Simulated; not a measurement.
# H2O (water): levels of theory compared

Wanted: a comparison of 6 runs (UHF/3-21G, PBE0/3-21G, wB97X/3-21G, CAM-B3LYP/6-31G*, UMP2/3-21G, UCCSD(T)/3-21G) of H2O (water). 

The calculation is run with an electronic-structure code.

67 further runs of the same task are left out: 1 that didn't finish, 66 set aside as unsound or not needed.

**What is known from experiment.**

The water molecule has been measured as vapour, isolated in solid neon, and enclosed singly in $\mathrm{C_{60}}$, where the cage alters its properties.

Infrared absorption of solid $\mathrm{H_2O@C_{60}}$ at 5 K puts the bending fundamental $\nu_2$ at $1569.2\ \mathrm{cm^{-1}}$ for ortho and $1571.0\ \mathrm{cm^{-1}}$ for para water, and the symmetric stretch $\nu_1$ at $3573.2$ and $3573.7\ \mathrm{cm^{-1}}$ respectively [2]. The antisymmetric stretch $\nu_3$, an average of two rovibrational lines, is $3659.6\ \mathrm{cm^{-1}}$ [2]. Combination bands lie at $5205.2$ ($\nu_2+\nu_3$), $6716.6$ ($2\nu_2+\nu_3$, 10 K) and $7065.8\ \mathrm{cm^{-1}}$ ($\nu_1+\nu_3$) [2]. The overtones $2\nu_2$, $3105.5\ \mathrm{cm^{-1}}$ at 10 K, and $2\nu_1$, $7027.0\ \mathrm{cm^{-1}}$, are estimates from para lines less their rotational energy [2]. Relative to free water, the cage lowers the bend and its overtone by 1.6% and the other frequencies by about 2.4% [2]. In solid neon at 6.5 K, a water band in the bending region appears at $1595.9\ \mathrm{cm^{-1}}$ [3]. Anharmonicity places the fundamentals of free water below its harmonic wavenumbers, by roughly $180\ \mathrm{cm^{-1}}$ for the stretches and $50\ \mathrm{cm^{-1}}$ for the bend, and the cage shift is additional.

The caged molecule also absorbs at $110\ \mathrm{cm^{-1}}$ through quantised motion of its centre of mass [2]. Fitted ground-state rotational constants, which absorb translation–rotation coupling, are $A=24.15\pm0.17$, $B=15.3\pm0.8$ and $C=8.48\pm0.07\ \mathrm{cm^{-1}}$ [2]. The dipole moment is $0.50\pm0.05$ D from infrared intensities, against $0.51\pm0.05$ D from earlier dielectric measurements [2]. Both are about a quarter of the free-molecule value, a reduction ascribed to the opposing dipole induced in the cage [2].

For $\mathrm{H_2{}^{17}O}$ vapour at 0.1–0.3 Pa, Lamb-dip spectroscopy gives $216698971.73\pm0.02$ MHz for the $1_{11}\leftarrow0_{00}$ line of the $(200)\leftarrow(000)$ overtone, with hyperfine structure removed [4]. This is a single rovibrational line, not the band origin. The $^{17}\mathrm{O}$ quadrupole coupling constants in the excited (200) state are $\chi_{aa}=-8.86\pm0.09$ and $\chi_{bb}=-1.86\pm0.14$ MHz, with $3\sigma$ uncertainties [4].

Electron impact gives an appearance energy of $12.6\pm0.5$ eV for $\mathrm{H_2O^+}$, measured on residual water from a copper carboxylate sample [5]. Emission from excited $\mathrm{H_2O^+}$ in high bending levels begins at $15.8\pm0.3$ eV, compared with an earlier $15.0\pm0.5$ eV [1]; these are not lowest ionisation energies.

Dissociation to $\mathrm{OH}(A\,^2\Sigma^+)$ has an emission threshold of $9.4\pm0.3$ eV, just above the thermochemical minimum, while an earlier measurement gave $9.0\pm0.3$ eV [1]. The two agree within their uncertainties. Balmer-$\alpha$ emission from the hydrogen fragment starts at $17.74\pm0.3$ eV, and emission from $\mathrm{OH^+}(A\,^3\Pi)$ at about $23.0\pm0.3$ eV [1]. The latter exceeds its thermochemical minimum by more than 1 eV, so it is better read as an onset of detectable emission than as a reaction energy.

Sources

[1] "Diagnostics of collisions between electrons and water molecules in near-ultraviolet and visible wavelengths" (2019, arXiv:1909.08878)
[2] "Infrared spectroscopy of endohedral water in C$_{60}$" (2021, arXiv:2102.06389)
[3] "Separate silicate and carbonaceous solids formed from mixed atomic and molecular species diffusing in neon ice" (2020, arXiv:2002.10728)
[4] "Hyperfine-Resolved Near-Infrared Spectra of H217O" (2021, doi:10.1021/acs.jpca.1c05681)
[5] "Electron interaction with copper(II) carboxylate compounds" (2018, doi:10.3762/bjnano.9.38)

This is context; the session makes no direct comparison.

## 1. The structure to begin with

H2O has 3 atoms, charge 0, and is taken as a singlet. As SMILES, `O`. The H3–O1 distance was set to 2.399 Å, away from the relaxed value. At this shape a bond of the SMILES string is far longer than usual.

Bond lengths: O1–H2 0.960 Å.

## 2. A single-point energy at UHF/3-21G (run 1)

Input file input.yaml:

```yaml
crystal:
  periodic: [false, false, false]
  atoms:
    - {symbol: O, position_ang: [-0.511050, 1.623402, -0.089450]}
    - {symbol: H, position_ang: [0.258150, 1.971602, 0.366450]}
    - {symbol: H, position_ang: [-0.163800, -0.748600, -0.174700]}
basis:
  gaussian:
    orbitals: 3-21G.json
magnetization:
  spin_polarized: true
  initial_magnetization: 0
hamiltonian:
  xc: hf
accuracy: high
```

The basis set 3-21G is read from a file made from the Basis Set Exchange's data (not shown).

Run with:

```console
dft run input.yaml --threads 1 --pin off --max-ram 2610MiB --events-out events.jsonl --progress --plain --runs-dir runs
```

Log:

```text
Warning: RAYON_NUM_THREADS=1 ignored (pool sized by the plan → 1); use --threads N
Functional definition: HF
  name "HF"
  exchange = exact_x
  correlation = 0
183 factors; integrals over basis functions are off by at most 5.4e-9 eV
mean field evaluation 1: about -2041.7116 eV, gradient 3.2e1 eV
mean field evaluation 2: about -2041.7111 eV, gradient 3.2e1 eV
mean field evaluation 4: about -2048.8511 eV, gradient 6.2e0 eV
mean field evaluation 8: about -2049.0036 eV, gradient 5.2e-2 eV
mean field evaluation 16: about -2049.8882 eV, gradient 5.6e0 eV
mean field evaluation 32: about -2050.5527 eV, gradient 6.4e0 eV
mean field evaluation 64: about -2053.5226 eV, gradient 1.0e0 eV
mean field evaluation 96: about -2045.1570 eV, gradient 5.4e0 eV
mean field evaluation 128: about -2049.0029 eV, gradient 9.7e-7 eV
mean field -2053.57134858 eV, -75.4673550998 hartree, gradient 6.1e-8 eV, S^2 0.980284; 7 other end points of the search recorded, 0 dependent functions left out
reference -2053.57134858 eV, -75.4673550998 hartree; 5, 5 occupied and 8, 8 virtual orbitals, 183 factors
Total energy: -2053.57134858 eV, -75.4673550998 hartree
```

Wall time 0.16 s (1 thread of Arm Neoverse N1, shared host).

## 3. The energy at PBE0/3-21G (run 2)

Input file job.yaml:

```yaml
crystal:
  periodic: [false, false, false]
  atoms:
    - {symbol: O, position_ang: [-0.511050, 1.623402, -0.089450]}
    - {symbol: H, position_ang: [0.258150, 1.971602, 0.366450]}
    - {symbol: H, position_ang: [-0.163800, -0.748600, -0.174700]}
basis:
  gaussian:
    orbitals: 3-21G.json
hamiltonian:
  xc: pbe0
accuracy: high
```

The basis set 3-21G is read from a file made from the Basis Set Exchange's data (not shown).

Run with:

```console
dft run job.yaml --threads 1 --pin off --max-ram 2610MiB --events-out events.jsonl --progress --plain --runs-dir runs
```

Log:

```text
Warning: RAYON_NUM_THREADS=1 ignored (pool sized by the plan → 1); use --threads N
Functional definition: PBE0
  name "PBE0"
  parameter a = 0.25
  parameter kappa = 0.804
  parameter beta = 0.06672455060314922
  exchange = (1 - a)*pbe_x(kappa = kappa, mu = beta*pi^2/3) + a*exact_x
  correlation = pbe_c(beta = beta)
183 factors; integrals over basis functions are off by at most 5.4e-9 eV
mean field evaluation 1: about -2048.2464 eV, gradient 5.8e1 eV
mean field evaluation 2: about -2026.0458 eV, gradient 1.0e2 eV
mean field evaluation 4: about -2053.1135 eV, gradient 3.9e1 eV
mean field evaluation 8: about -2058.6113 eV, gradient 6.9e0 eV
mean field evaluation 16: about -2058.9732 eV, gradient 6.5e-9 eV
mean field -2058.97318854 eV, -75.6658690566 hartree, gradient 6.9e-8 eV, S^2 0.000000; 0 other end points of the search recorded, 0 dependent functions left out
reference -2058.97318940 eV, -75.6658690882 hartree; 5, 5 occupied and 8, 8 virtual orbitals, 183 factors
Total energy: -2058.97318940 eV, -75.6658690882 hartree
```

Wall time 0.56 s (1 thread of Arm Neoverse N1, shared host).

## 4. A single-point energy at wB97X/3-21G (run 3)

Input file molecule.yaml:

```yaml
crystal:
  periodic: [false, false, false]
  atoms:
    - {symbol: O, position_ang: [-0.511050, 1.623402, -0.089450]}
    - {symbol: H, position_ang: [0.258150, 1.971602, 0.366450]}
    - {symbol: H, position_ang: [-0.163800, -0.748600, -0.174700]}
basis:
  gaussian: {orbitals: 3-21G.json}
hamiltonian: {xc: {name: wB97X}}
accuracy: high
```

The basis set 3-21G is read from a file made from the Basis Set Exchange's data (not shown).

Run with:

```console
dft run molecule.yaml --threads 1 --pin off --max-ram 2610MiB --events-out events.jsonl --progress --plain --runs-dir runs
```

Log (excerpt; [...] marks lines left out):

```text
Warning: RAYON_NUM_THREADS=1 ignored (pool sized by the plan → 1); use --threads N
Functional definition: wB97X
  name "wB97X"
[...]
      + exact_x_lr(omega)
[...]
      + integral(e_c_pw_opposite_spin*poly(b97_u_opposite, 1, cos1, cos2, cos3, cos4))
183 factors; integrals over basis functions are off by at most 5.4e-9 eV
92 factors; integrals over basis functions are off by at most 1.4e-9 eV
[...]
mean field -2060.28216697 eV, -75.7139731269 hartree, gradient 7.7e-9 eV, S^2 0.000000; 0 other end points of the search recorded, 0 dependent functions left out
reference -2060.28216582 eV, -75.7139730845 hartree; 5, 5 occupied and 8, 8 virtual orbitals, 183 factors
Total energy: -2060.28216582 eV, -75.7139730845 hartree
```

Run time: 2.3 s. Hardware: 1 thread of Arm Neoverse N1, shared host; peak memory 0.13 GiB.

Runs 4 to 5 aren't shown in full; the table further down has their settings and results.

## 5. A single-point energy at UCCSD(T)/3-21G (run 6)

input.yaml: that of step 2 with these lines changed.

```diff
@@ -7,9 +7,6 @@
 basis:
-  gaussian:
-    orbitals: 3-21G.json
-magnetization:
-  spin_polarized: true
-  initial_magnetization: 0
-hamiltonian:
-  xc: hf
+  gaussian: {orbitals: 3-21G.json}
+magnetization: {spin_polarized: true}
+correlation: {method: ccsd_t, frozen_orbitals: {H: 0, O: 1}}
 accuracy: high
+scf: {omitted_lower_state_checks: [cluster_reference, increment]}
```

The basis set 3-21G is read from a file made from the Basis Set Exchange's data (not shown).

Run with:

```console
dft run input.yaml --threads 1 --pin off --max-ram 2610MiB --events-out events.jsonl --progress --plain --runs-dir runs
```

Log:

```text
Warning: RAYON_NUM_THREADS=1 ignored (pool sized by the plan → 1); use --threads N
[... 17 lines left out ...]
1 core orbitals not correlated: weight in the atoms' cores, before any rotation towards them, 1.000 or more for the frozen orbitals, at most 0.000 for the correlated occupied ones
[... 40 lines left out ...]
Total energy: -2056.19453565 eV, -75.5637554463 hartree
Checks for a lower state left out: cluster_reference, increment
```

Wall time 0.5 s (1 thread of Arm Neoverse N1, shared host).

## 6. The series

```csv
run,level,frozen core orbitals,energy (Eh),wall time
1,UHF/3-21G,–,-75.467355,0.16 s
2,PBE0/3-21G,–,-75.665869,0.56 s
3,wB97X/3-21G,–,-75.713973,2.3 s
4,CAM-B3LYP/6-31G* (spherical functions),–,-76.138411,0.89 s
5,UMP2/3-21G,1,-75.552332,0.24 s
6,UCCSD(T)/3-21G,1,-75.563755,0.5 s
```

## 7. What came out

| quantity | value |
| --- | --- |
| run 6: total energy | -75.56376 Eh |
| run 6: correlation energy (1 core orbital frozen) | -96.4 mEh |
| run 6: (T) correction | -1.36 mEh |
| run 6: ⟨S²⟩ of the reference determinant | 0.980 |
| run 6: T1 diagnostic | 0.018 |

What this shows: Below the UHF energy at the same shape and in the same basis (3-21G): UMP2 -85.0 mEh; UCCSD(T) -96.4 mEh. Totals of different functionals can't be ranked against each other. In runs 2, 3, 4 a closed-shell determinant meets a far-stretched bond, which it describes badly. Spin contamination of the reference: run 1 ⟨S²⟩ = 0.98, run 5 ⟨S²⟩ = 0.98, run 6 ⟨S²⟩ = 0.98. Where it is this large, the reference is a mixture of spin states, and values that rest on it are in doubt. All runs together took 4.7 s, the longest 2.3 s.
